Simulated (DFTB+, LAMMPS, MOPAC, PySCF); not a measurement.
## Bulk modulus of cubic BN: levels of theory against measurement

Reference value: 410 GPa (measured, 0 K value with the zero-point phonon effect removed, our sources range from 388 to 410; as tabulated in Mejia-Rodriguez and Trickey (2018), arXiv:1807.09216).

Problem. What do ExTeP BN.extep, DFTB cp2k-nonscc, PM6 semi-empirical Hartree-Fock (MOPAC), PBE, PBE0, Hartree–Fock, MP2, CCSD, CCSD(T) give, and how far is each from the reference?

Solution. 
```
level (code)                             value (GPa)  cell (Å³/atom)  error (%)
---------------------------------------  -----------  --------------  ---------
ExTeP BN.extep (LAMMPS)                          402            5.63       -2.0
DFTB cp2k-nonscc (DFTB+)                         264            6.34        -36
PM6 semi-empirical Hartree-Fock (MOPAC)          549            6.02        +34
PBE (PySCF)                                 374 ± 10            5.96       -8.8
PBE0 (PySCF)                                401 ± 10            5.84       -2.2
Hartree–Fock (PySCF)                        433 ± 10            5.81       +5.6
MP2 (PySCF)                                 399 ± 10            5.81       -2.7
CCSD (PySCF)                                400 ± 10            5.81       -2.4
CCSD(T) (PySCF)                             392 ± 10            5.85       -4.4
```

Leaving aside ExTeP BN.extep (such potentials are often fitted to it): Once the reference is moved by up to 5.3 % (a margin picked here for doubts on the reference and the settings) and values within 1.7 % count as equal, the nearest can be PBE0 (-2.2 %), CCSD (-2.4 %), MP2 (-2.7 %), CCSD(T) (-4.4 %) or Hartree–Fock (+5.6 %). By the same margin the farthest can be DFTB cp2k-nonscc (-36 %) or PM6 semi-empirical Hartree-Fock (MOPAC) (+34 %). Within 15 %: PBE, PBE0, Hartree–Fock, MP2, CCSD, CCSD(T).

A ± on a computed value is a rough bar: the spread of its extrapolation, a floor set from checks against published values, or a statistical error. DFTB cp2k-nonscc: this tight-binding set is not self-consistent in the charges. PM6 semi-empirical Hartree-Fock (MOPAC): the method was fitted mainly to molecules. PM6 semi-empirical Hartree-Fock (MOPAC): the run uses a supercell at the zone centre in place of a k mesh. Each level is taken at its own relaxed cell.

Empirical potentials (ExTeP BN.extep) are fitted to chosen data: where that held the value shown, agreement is built in, and what lay outside the fit can be far off.

Differences are worked out from the printed values.
